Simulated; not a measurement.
Lattice thermal conductivity (direction average) of Ge in the diamond structure from the linearised phonon Boltzmann equation (three-phonon plus isotope scattering), the program, r2SCAN functional, plane-wave PAW; third-order constants from a 54-atom supercell out to 5.2 Å, harmonic mesh 6×6×6, k mesh 6×6×6, scattering mesh 15×15×15.

| T (K) | κ (W/m/K) |
|---|---|
| 200 | 83.0 |
| 250 | 67.1 |
| 300 | 56.7 |
| 400 | 43.5 |
| 500 | 35.4 |
| 600 | 30.0 |
| 800 | ? |

Task: Fit a power law y = A x^b to κ (y) against T (x) over the rows shown, predict the withheld row, and say how far to trust it.

Result: With u = ln x and v = ln y, the means are 5.854 and 3.901, Σ(u−ū)(v−v̄) = -0.8193 and Σ(u−ū)² = 0.8856, so the slope is -0.925 and the intercept 9.317. The largest residual of the fit is 0.31. At x = 800 it predicts 22.9; the computed value is 22.9, so the extrapolation misses by +0.0 (+0.1 %). The form of the fit is imposed, not derived, and one withheld row is a single test of it.

Computed at 300 K against measurement: lattice thermal conductivity 57 computed, 58 measured W/(m K) (-2 %; Plata, Jose J., Usanmaz, Demet, Nath, Pinku et al., arXiv (Cornell University) (2016), arXiv:1611.05481).  

Four-phonon, boundary and defect scattering are left out; adding them would lower the computed value.

Whether this phase is the stable one at each condition was not tested.
